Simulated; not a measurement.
Li (bcc (W type)): measured values beside static-lattice DFT from the program (plane waves, PAW), each functional on its own relaxed cell.

Basis and source of the measured values:
- a, V: static lattice; 0 K; as given in Gábor I. Csonka, John P. Perdew, Adrienn Ruzsinszky et al., Physical Review B (2009), arXiv:0903.4037
- B₀: static lattice; 0 K; corrected for temperature and zero-point phonon effects; as given in H. Levämäki, M. P. J. Punkkinen, K. Kokko et al., Physical Review B (2014), arXiv:1402.3671

```csv
quantity,measured,PBEsol,r²SCAN
a (Å),(withheld),3.433,3.477
V (Å³/atom),(withheld),20.24,21.02
B₀ (GPa),(withheld),13.7,13.1
```

Q: Complete the blanks.

A: 
- a (Å), measured: 3.449
- V (Å³/atom), measured: 20.51
- B₀ (GPa), measured: 13.8

Errors where the measurement is reduced to the static lattice: a: PBEsol -0.5 %, r²SCAN 0.8 %; V: PBEsol -1.4 %, r²SCAN 2.5 %; B₀: PBEsol -0.5 %, r²SCAN -5.2 %.

All cells were relaxed under the symmetry of their starts (and spin orders); stability against distortions was not tested throughout.

Potentials: the later of the program's two PAW sets.

The program is a plane-wave DFT code.
